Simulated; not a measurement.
Task: CrO₂ (rutile, space group No. 136) is relaxed with plane-wave PAW PBEsol. What lattice parameters of the conventional cell result?

Result: a = 4.392 Å, c = 2.888 Å.

These are the values of the symmetrised cell.

Task: Give the free coordinates with the occupied sites.

Result: In one choice of origin and axes:

| atom | site | symmetry | x | y | z |
|---|---|---|---|---|---|
| Cr | 2a | m.mm | 0.0000 | 0.0000 | 0.0000 |
| O | 4f | m.2m | 0.3034 | 0.3034 | 0.0000 |

Task: Is it a metal or does it have a gap at this level?

Result: No gap at this level.

Measured, for comparison: gap (eV) 0.00 [metal; temperature not stated; as given in Steven P. Lewis, Philip B. Allen, Taizo Sasaki, Physical review. B, Condensed matter (1997), arXiv:mtrl-th/9608006] against 0.00; a (Å) 4.419 [room temperature; as given in Zenji Hiroi, Progress in Solid State Chemistry (2015), arXiv:1503.02262] against 4.392; c (Å) 2.915 [room temperature; as given in Zenji Hiroi, Progress in Solid State Chemistry (2015), arXiv:1503.02262] against 2.888. The calculation is for a static lattice.

Space group P4_2/mnm (rutile). The cell was relaxed with PBEsol under the symmetry of its start. Magnetic state: ferromagnetic, chosen from 5 collinear starts compared on coarse meshes (ties went to the first, and starts can fall back to one state), not a proven ground state. Textbook magnetic order: ferromagnetic. No Hubbard U is applied. The compound may be a true metal, but semilocal functionals without U, or a wrong spin order, can also close a gap.

Potentials: the later of the program's two PAW sets.
